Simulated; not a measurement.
Chalcopyrite CdSnP2, treated with PBEsol (PAW).

Run with plane-wave cutoff 520 eV, 8×8×8 k mesh, Fermi–Dirac smearing 0.01 eV, scalar-relativistic PAW data made under PBE.

The cell's volume is varied about its equilibrium value.

Shape and atoms are relaxed at each volume.

```csv
V (Å³/atom),P (GPa),direct gap at Γ (eV)
24.052,2.90,0.537
24.554,1.36,0.445
25.055,-0.02,0.355
25.556,-1.24,0.268
26.057,-2.34,0.183
```

A straight line through the gaps at Γ against ln V gives a volume deformation potential dE_g(Γ)/d ln V of -4.4 eV: the gap at Γ widens under compression.

Measured, for comparison: band gap 1.17 eV (temperature not stated, not corrected to a static lattice, direct or pseudo-direct at Γ; as tabulated in Ghosh et al. (2024), arXiv:2401.16805).

Note: the relaxation could not lower the start's symmetry, so the cell can be a saddle point above a distorted one.

Spin–orbit coupling is not included.

The program is a first-principles code.
